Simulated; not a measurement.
With r²SCAN+D4 in a plane-wave PAW code, MgBr2 in the CdI2 type structure (P-3m1) relaxes to a = 3.836 Å, c = 6.342 Å. Mg has 6 nearest neighbours from 2.67 Å (octahedral); Br has 3 nearest neighbours from 2.67 Å (trigonal pyramidal). Against the elements it lies at -1718 meV/atom, with no fitted shifts.

It is gapped at this level: 5.22 eV (direct). The valence maximum lies at Γ and the conduction minimum at Γ. The screened hybrid HSE06 puts the gap at 5.61 eV. Gap from r²SCAN+D4 with spin–orbit coupling: 5.09 eV. Electrons at the band edge weigh 0.28, 0.28, 0.35 mₑ (principal values). The hole mass is 0.35, 17, 17 mₑ (principal values).

Bader charges are Mg +1.71, Br -0.86 e.

Measured, for comparison: ΔH_f (eV/atom) -1.81 [room temperature; 298 K; as given in Amanda Wang, Ryan Kingsbury, Matthew McDermott et al., Scientific Reports (2021), doi:10.1038/s41598-021-94550-5] against -1.72. The calculation is for a static lattice.

The workflow started from a Materials Project entry (that database holds measured and hypothetical structures alike); the Crystallography Open Database files this formula in space group No. 164, but the cells were not matched. Whether it is the stable phase at ambient conditions was not checked. Symmetry was held in the r²SCAN+D4 relaxation; its stability against distortions is not shown here. The references are the lowest solids computed at this level, not always the standard phases. Scalar-relativistic: spin–orbit coupling is off unless named, which matters more the heavier the elements.

Potentials: the later of the program's two PAW sets.
